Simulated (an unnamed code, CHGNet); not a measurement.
Rock-salt KCl, formation enthalpy

Reference value: -2.263 eV/atom (measured, 298 K, no zero-point or thermal correction; as tabulated in Friedrich et al. (2018), arXiv:1811.08952).

**Question.** What do CHGNet-r²SCAN, LDA, PBE, PBEsol, PBE-D3(BJ), PBE-D4, r²SCAN, HSE06, PBE0 give, and how far is each from the reference?

**Answer.** 
| level (code) | value (eV/atom) | difference (eV/atom) |
|---|---|---|
| CHGNet-r²SCAN (CHGNet) | -2.266 | -0.003 |
| LDA (unnamed code) | -2.139 | +0.124 |
| PBE (unnamed code) | -1.999 | +0.264 |
| PBEsol (unnamed code) | -2.001 | +0.262 |
| PBE-D3(BJ) (unnamed code) | -2.124 | +0.139 |
| PBE-D4 (unnamed code) | -2.059 | +0.204 |
| r²SCAN (unnamed code) | -2.238 | +0.025 |
| HSE06 (unnamed code) | -2.088 | +0.175 |
| PBE0 (unnamed code) | -2.101 | +0.162 |

Leaving aside CHGNet-r²SCAN, which can be fitted to such values or carry a doubt: The best agreement in this table is that of r²SCAN (+0.025 eV/atom). Farthest off: PBE (+0.264 eV/atom), PBEsol (+0.262 eV/atom). Of these only r²SCAN lands within 0.05 eV/atom.

The reference has no zero-point or thermal correction, while the calculations are for a static lattice, so the differences are not the levels' errors alone.  CHGNet-r²SCAN: a reference is a gas molecule, outside the model's training data. PBE-D4: in a relaxed structure behind this value, an interatomic distance lies near a switch of the dispersion term, which can move the cell. HSE06, PBE0: hybrids on metals are sensitive to the k mesh and can open a false gap. Values are at the level's own relaxed cell; PBE0 at the r²SCAN cell. The unnamed code's density-functional and Hartree–Fock values are scalar-relativistic unless marked +SOC, with PAW data made under PBE.

Machine-learned potentials (CHGNet-r²SCAN) are trained on DFT data, which may include these solids.

Differences are worked out from the printed values.

The unnamed code is a program for electronic structure.
